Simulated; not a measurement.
**C6H6S: one molecule under many settings**

Aim: run C6H6S under a spread of inputs, and see what each costs and gives.

The runs use an electronic-structure code, Gaussian basis; the settings change from run to run.

## Step 1: The molecule

The geometry comes from an earlier relaxation with PBE0-D4 in a triple-zeta def2 set; it is a stationary point, not always the lowest conformer.

SMILES `Sc1ccccc1`, 13 atoms, charge 0, spin multiplicity 1.

Atoms are counted from 1 here; the program's logs count them from 0.

Bond lengths: S1–C2 1.758 Å, S1–H8 1.341 Å, C2–C3 1.393 Å, C2–C7 1.392 Å, C3–C4 1.385 Å, C3–H9 1.084 Å, C4–C5 1.387 Å, C4–H10 1.084 Å, C5–C6 1.387 Å, C5–H11 1.083 Å, C6–C7 1.385 Å, C6–H12 1.084 Å, C7–H13 1.084 Å. Angles: C2–S1–H8 96.7°, S1–C2–C3 117.7°, S1–C2–C7 122.9°, C3–C2–C7 119.4°, C2–C3–C4 120.1°, C2–C3–H9 119.9°, C4–C3–H9 120.0°, C3–C4–C5 120.5°, C3–C4–H10 119.3°, C5–C4–H10 120.1°, C4–C5–C6 119.3°, C4–C5–H11 120.4°, C6–C5–H11 120.3°, C5–C6–C7 120.6°, C5–C6–H12 120.1°, C7–C6–H12 119.3°, C2–C7–C6 120.0°, C2–C7–H13 120.1° and more.

## Step 2: wPBEh/cc-pVTZ

This run has coordinates scaled by 1.25.

File in.yaml:

```yaml
crystal:
  periodic: [false, false, false]
  atoms:
    - {symbol: S, position_ang: [-0.085312, -2.743796, 2.265649]}
    - {symbol: C, position_ang: [-0.001407, -1.045614, 0.872546]}
    - {symbol: C, position_ang: [1.522616, -0.224139, 0.688823]}
    - {symbol: C, position_ang: [1.658554, 1.121455, -0.391091]}
    - {symbol: C, position_ang: [0.284940, 1.664759, -1.298983]}
    - {symbol: C, position_ang: [-1.231501, 0.845817, -1.115079]}
    - {symbol: C, position_ang: [-1.380498, -0.501521, -0.037407]}
    - {symbol: H, position_ang: [-1.702816, -3.113546, 2.027674]}
    - {symbol: H, position_ang: [2.603027, -0.640828, 1.393334]}
    - {symbol: H, position_ang: [2.852126, 1.749471, -0.522180]}
    - {symbol: H, position_ang: [0.395529, 2.717776, -2.143084]}
    - {symbol: H, position_ang: [-2.315833, 1.256547, -1.816562]}
    - {symbol: H, position_ang: [-2.573923, -1.129881, 0.094610]}
basis:
  gaussian: {orbitals: cc-pVTZ}
hamiltonian: {xc: {name: wPBEh}}
```

Command:

```bash
> dft run in.yaml --threads 2 --pin off --events-out ev --progress --plain --max-ram 22528MiB --backend cuda --devices 0, --max-vram 18GiB
```

What it wrote:

```text
Functional definition: wPBEh
  name "wPBEh"
  cite "Heyd, Scuseria & Ernzerhof, J. Chem. Phys. 118, 8207 (2003) doi:10.1063/1.1564060"
  cite "Krukau, Vydrov, Izmaylov & Scuseria, J. Chem. Phys. 125, 224106 (2006) doi:10.1063/1.2404663"
  cite "Heyd & Scuseria, J. Chem. Phys. 120, 7274 (2004) doi:10.1063/1.1668634"
  cite "Ernzerhof & Perdew, J. Chem. Phys. 109, 3313 (1998) doi:10.1063/1.476928"
  cite "Perdew, Burke & Ernzerhof, Phys. Rev. Lett. 77, 3865 (1996) doi:10.1103/PhysRevLett.77.3865"
  parent pbe
  parameter a = 0.25
  parameter omega = 0.11/bohr
  exchange = wpbe_x - a*pbe_x_sr(omega) + a*exact_x_sr(omega)
  correlation = pbe_c
1682 factors; their error is unknown
139 factors; integrals over basis functions are off by at most 6.6e-7 eV
mean field evaluation 1: about -17126.0605 eV, gradient 3.7e1 eV
mean field evaluation 2: about -17075.1862 eV, gradient 1.0e2 eV
mean field evaluation 4: about -17130.2729 eV, gradient 8.1e0 eV
mean field evaluation 8: about -17130.5458 eV, gradient 7.1e-1 eV
mean field evaluation 16: about -17130.5571 eV, gradient 8.9e-3 eV
mean field -17130.55711986 eV, -629.5363626463 hartree, gradient 4.4e-6 eV, S^2 0.000000; 0 other end points of the search recorded, 0 dependent functions left out
reference -17130.55716761 eV, -629.5363644008 hartree; 29, 29 occupied and 269, 269 virtual orbitals, 1682 factors
Total energy: -17130.55716761 eV, -629.5363644008 hartree
```

It took 3.8 s on 1 × H100 (card shared with other runs) with 2 threads of AMD EPYC 7R13, shared host; peak host memory 0.87 GiB.

## Step 3: PBEsol/def2-TZVPP

Set apart from the defaults: multiplicity 3, restricted open-shell orbitals, a grid of angular degree 47, finite nuclei.

File in.yaml:

```yaml
crystal:
  periodic: [false, false, false]
  atoms:
    - {symbol: S, position_ang: [-0.068250, -2.195037, 1.812519]}
    - {symbol: C, position_ang: [-0.001125, -0.836491, 0.698036]}
    - {symbol: C, position_ang: [1.218092, -0.179311, 0.551059]}
    - {symbol: C, position_ang: [1.326843, 0.897164, -0.312873]}
    - {symbol: C, position_ang: [0.227952, 1.331807, -1.039187]}
    - {symbol: C, position_ang: [-0.985201, 0.676654, -0.892063]}
    - {symbol: C, position_ang: [-1.104399, -0.401217, -0.029926]}
    - {symbol: H, position_ang: [-1.362253, -2.490837, 1.622140]}
    - {symbol: H, position_ang: [2.082421, -0.512663, 1.114667]}
    - {symbol: H, position_ang: [2.281701, 1.399577, -0.417744]}
    - {symbol: H, position_ang: [0.316423, 2.174221, -1.714467]}
    - {symbol: H, position_ang: [-1.852666, 1.005238, -1.453249]}
    - {symbol: H, position_ang: [-2.059139, -0.903905, 0.075688]}
basis:
  gaussian: {orbitals: def2-TZVPP, final_grid: {core_spheres: 20, valence_spheres: 16, degree: 47}, nuclear_model: gaussian}
magnetization: {spin_polarized: false, initial_magnetization: 2}
hamiltonian: {xc: {name: PBEsol}}
output: {forces: true}
```

Launched as before.

What it wrote, cut to the lines that bear on the results:

```text
Functional definition: PBEsol
  name "PBEsol"
  cite "Perdew et al., Phys. Rev. Lett. 100, 136406 (2008) doi:10.1103/PhysRevLett.100.136406"
  cite "Perdew, Burke & Ernzerhof, Phys. Rev. Lett. 77, 3865 (1996) doi:10.1103/PhysRevLett.77.3865"
  parent pbesol
[...]
1718 factors; their error is unknown
[...]
mean field -17096.59745241 eV, -628.2883678861 hartree, gradient 5.9e-6 eV, S^2 2.000000; 8 other end points of the search recorded, 0 dependent functions left out
[...]
reference -17096.59749556 eV, -628.2883694717 hartree; 30, 28 occupied and 282, 284 virtual orbitals, 1718 factors
Total energy: -17096.59749556 eV, -628.2883694717 hartree
Atom 0 at    -0.068250    -2.195037     1.812519 Å, force     0.429998     0.886812    -0.584944 eV/Å
Atom 1 at    -0.001125    -0.836491     0.698036 Å, force    -0.078041    -2.679269     2.201595 eV/Å
[...]
Atom 3 at     1.326843     0.897164    -0.312873 Å, force     1.762946    -1.803933     2.087913 eV/Å
Atom 4 at     0.227952     1.331807    -1.039187 Å, force     0.063573     1.724895    -1.421538 eV/Å
Atom 5 at    -0.985201     0.676654    -0.892063 Å, force    -2.017996    -2.126570     1.114199 eV/Å
Atom 6 at    -1.104399    -0.401217    -0.029926 Å, force    -2.245333     1.742524    -2.190338 eV/Å
Atom 7 at    -1.362253    -2.490837     1.622140 Å, force    -0.407955    -0.091981    -0.067936 eV/Å
Atom 8 at     2.082421    -0.512663     1.114667 Å, force     0.333286    -0.044286     0.147391 eV/Å
Atom 9 at     2.281701     1.399577    -0.417744 Å, force     0.322441     0.092227     0.028041 eV/Å
Atom 10 at     0.316423     2.174221    -1.714467 Å, force     0.019518     0.240964    -0.192749 eV/Å
Atom 11 at    -1.852666     1.005238    -1.453249 Å, force    -0.311991     0.035103    -0.133892 eV/Å
Atom 12 at    -2.059139    -0.903905     0.075688 Å, force    -0.356662    -0.119833    -0.018393 eV/Å
Dipole moment:    -0.178978    -0.210399     0.115797 e Å
```

Run time: 12 s. Hardware: 1 × H100 (card shared with other runs) with 2 threads of AMD EPYC 7R13, shared host; peak host memory 1 GiB.

Largest force 3.588 eV/Å, dipole 1.44 D.

## Step 4: B2GP-PLYP/x2c-TZVPPall

in.yaml, as its differences from that of step 3:

```diff
@@ -17,5 +17,3 @@
 basis:
-  gaussian: {orbitals: def2-TZVPP, final_grid: {core_spheres: 20, valence_spheres: 16, degree: 47}, nuclear_model: gaussian}
-magnetization: {spin_polarized: false, initial_magnetization: 2}
-hamiltonian: {xc: {name: PBEsol}}
-output: {forces: true}
+  gaussian: {orbitals: x2c-TZVPPall}
+hamiltonian: {xc: {name: B2GP-PLYP}}
```

The command is unchanged.

What it wrote, cut to the lines that bear on the results:

```text
Functional definition: B2GP-PLYP
  name "B2GP-PLYP"
  cite "Karton, Tarnopolsky, Lamère, Schatz & Martin, J. Phys. Chem. A 112, 12868 (2008) doi:10.1021/jp801805p"
  cite "Becke, Phys. Rev. A 38, 3098 (1988) doi:10.1103/PhysRevA.38.3098"
  cite "Lee, Yang & Parr, Phys. Rev. B 37, 785 (1988) doi:10.1103/PhysRevB.37.785"
[...]
1877 factors; integrals over basis functions are off by at most 1.2e-3 eV
[...]
mean field -17165.42941428 eV, -630.8178958289 hartree, gradient 2.5e-6 eV, S^2 0.000000; 0 other end points of the search recorded, 0 dependent functions left out
11 core orbitals not correlated: weight in the atoms' cores, before any rotation towards them, 1.000 or more for the frozen orbitals, at most 0.000 for the correlated occupied ones
reference -17165.42954798 eV, -630.8179007424 hartree; 18, 18 occupied and 283, 283 virtual orbitals, 1877 factors
second order -35.30891263 eV of doubles, -0.00000000 eV of singles
Total energy: -17178.14075653 eV, -631.2850290406 hartree
Relativity: scalar
```

Run time: 3.2 s. Hardware: 1 × H100 (card shared with other runs) with 2 threads of AMD EPYC 7R13, shared host; peak host memory 1.4 GiB.

## Step 5: LC-wPBE/STO-3G

Set apart from the defaults: atoms shaken by 0.15 Å, density fitting with cc-pVTZ-jkfit, relativity set to scalar.

File in.yaml:

```yaml
crystal:
  periodic: [false, false, false]
  atoms:
    - {symbol: S, position_ang: [0.119171, -2.304570, 1.802520]}
    - {symbol: C, position_ang: [0.012674, -0.912424, 0.633360]}
    - {symbol: C, position_ang: [1.207051, -0.343687, 0.578054]}
    - {symbol: C, position_ang: [1.118772, 1.026891, -0.235871]}
    - {symbol: C, position_ang: [0.164018, 1.520638, -1.019687]}
    - {symbol: C, position_ang: [-0.692541, 0.879299, -0.990503]}
    - {symbol: C, position_ang: [-1.266578, -0.510564, -0.111039]}
    - {symbol: H, position_ang: [-1.569056, -2.529726, 1.451433]}
    - {symbol: H, position_ang: [2.219260, -0.665632, 1.274783]}
    - {symbol: H, position_ang: [2.236055, 1.423774, -0.269177]}
    - {symbol: H, position_ang: [0.496785, 2.144625, -1.725540]}
    - {symbol: H, position_ang: [-1.735187, 1.239263, -1.182229]}
    - {symbol: H, position_ang: [-1.763971, -0.808093, -0.036927]}
basis:
  gaussian: {orbitals: STO-3G, fitting: {mean_field: cc-pVTZ-jkfit}}
hamiltonian: {xc: {name: LC-wPBE}, pseudopotentials: {relativity: scalar}}
```

Command:

```bash
> dft run in.yaml --threads 2 --pin off --events-out ev --progress --plain --max-ram 22528MiB --backend cpu
```

What it wrote, cut to the lines that bear on the results:

```text
Functional definition: LC-wPBE
  name "LC-wPBE"
  cite "Vydrov & Scuseria, J. Chem. Phys. 125, 234109 (2006) doi:10.1063/1.2409292"
  cite "Heyd & Scuseria, J. Chem. Phys. 120, 7274 (2004) doi:10.1063/1.1668634"
  cite "Ernzerhof & Perdew, J. Chem. Phys. 109, 3313 (1998) doi:10.1063/1.476928"
  cite "Perdew, Burke & Ernzerhof, Phys. Rev. Lett. 77, 3865 (1996) doi:10.1103/PhysRevLett.77.3865"
  parent pbe
[...]
775 factors; integrals over basis functions are off by at most 8.9e-4 eV
775 factors; integrals over basis functions are off by at most 3.6e-7 eV
[...]
mean field -16944.38174663 eV, -622.6945438743 hartree, gradient 1.5e-5 eV, S^2 0.000000; 0 other end points of the search recorded, 0 dependent functions left out
reference -16944.38174664 eV, -622.6945438745 hartree; 29, 29 occupied and 16, 16 virtual orbitals, 775 factors
Total energy: -16944.38174664 eV, -622.6945438745 hartree
Relativity: scalar
```

Wall time 1.3 s (2 threads of AMD EPYC 7R13, shared host).

## Step 6: B2GP-PLYP/pcseg-2

Options: multiplicity 3, a point charge of 1.00 e beside it, the search for lower states set to full.

File in.yaml:

```yaml
crystal:
  periodic: [false, false, false]
  atoms:
    - {symbol: S, position_ang: [-0.068250, -2.195037, 1.812519]}
    - {symbol: C, position_ang: [-0.001125, -0.836491, 0.698036]}
    - {symbol: C, position_ang: [1.218092, -0.179311, 0.551059]}
    - {symbol: C, position_ang: [1.326843, 0.897164, -0.312873]}
    - {symbol: C, position_ang: [0.227952, 1.331807, -1.039187]}
    - {symbol: C, position_ang: [-0.985201, 0.676654, -0.892063]}
    - {symbol: C, position_ang: [-1.104399, -0.401217, -0.029926]}
    - {symbol: H, position_ang: [-1.362253, -2.490837, 1.622140]}
    - {symbol: H, position_ang: [2.082421, -0.512663, 1.114667]}
    - {symbol: H, position_ang: [2.281701, 1.399577, -0.417744]}
    - {symbol: H, position_ang: [0.316423, 2.174221, -1.714467]}
    - {symbol: H, position_ang: [-1.852666, 1.005238, -1.453249]}
    - {symbol: H, position_ang: [-2.059139, -0.903905, 0.075688]}
basis:
  gaussian: {orbitals: pcseg-2, point_charges: [{charge: 1.00, position_ang: [5.276, 0.919, -0.006]}]}
magnetization: {spin_polarized: true, initial_magnetization: 2}
hamiltonian: {xc: {name: B2GP-PLYP}}
scf: {lower_state_search: full}
output: {forces: true}
```

Command:

```bash
> dft run in.yaml --threads 2 --pin off --events-out ev --progress --plain --max-ram 22528MiB --backend cuda --devices 0, --max-vram 18GiB
```

What it wrote, cut to the lines that bear on the results:

```text
Functional definition: B2GP-PLYP
  name "B2GP-PLYP"
  cite "Karton, Tarnopolsky, Lamère, Schatz & Martin, J. Phys. Chem. A 112, 12868 (2008) doi:10.1021/jp801805p"
  cite "Becke, Phys. Rev. A 38, 3098 (1988) doi:10.1103/PhysRevA.38.3098"
  cite "Lee, Yang & Parr, Phys. Rev. B 37, 785 (1988) doi:10.1103/PhysRevB.37.785"
[...]
1789 factors; integrals over basis functions are off by at most 9.7e-4 eV
[...]
mean field -17129.66623558 eV, -629.5036232528 hartree, gradient 1.8e-6 eV, S^2 2.133534; 14 other end points of the search recorded, 0 dependent functions left out
11 core orbitals not correlated: weight in the atoms' cores, before any rotation towards them, 1.000 or more for the frozen orbitals, at most 0.000 for the correlated occupied ones
reference -17129.66638021 eV, -629.5036285677 hartree; 19, 17 occupied and 268, 270 virtual orbitals, 1789 factors
[...]
Atom 3 at     1.326843     0.897164    -0.312873 Å, force     2.987691    -2.026456     2.961274 eV/Å
Atom 4 at     0.227952     1.331807    -1.039187 Å, force    -2.181426     1.453825    -2.032383 eV/Å
Atom 5 at    -0.985201     0.676654    -0.892063 Å, force    -0.763896    -0.913482     0.402678 eV/Å
Atom 6 at    -1.104399    -0.401217    -0.029926 Å, force    -3.652742     1.420177    -2.455096 eV/Å
Atom 7 at    -1.362253    -2.490837     1.622140 Å, force     0.121157     0.011900     0.032537 eV/Å
Atom 8 at     2.082421    -0.512663     1.114667 Å, force    -0.137590     0.012664    -0.026525 eV/Å
Atom 9 at     2.281701     1.399577    -0.417744 Å, force     0.050202    -0.146033     0.009617 eV/Å
Atom 10 at     0.316423     2.174221    -1.714467 Å, force    -0.112143    -0.145017     0.195945 eV/Å
Atom 11 at    -1.852666     1.005238    -1.453249 Å, force     0.188514    -0.082586     0.135066 eV/Å
Atom 12 at    -2.059139    -0.903905     0.075688 Å, force     0.200726     0.150385    -0.090582 eV/Å
Dipole moment:    -0.810072    -0.444920     0.229497 e Å
```

Run time: 33 s. Hardware: 1 × H100 (card shared with other runs) with 2 threads of AMD EPYC 7R13, shared host; peak host memory 1.8 GiB.

Largest force 4.669 eV/Å, dipole 4.57 D, ⟨S²⟩ 2.134. The spin excess of 0.13 shows a contaminated determinant.

(Continued in part 2 of 2.)
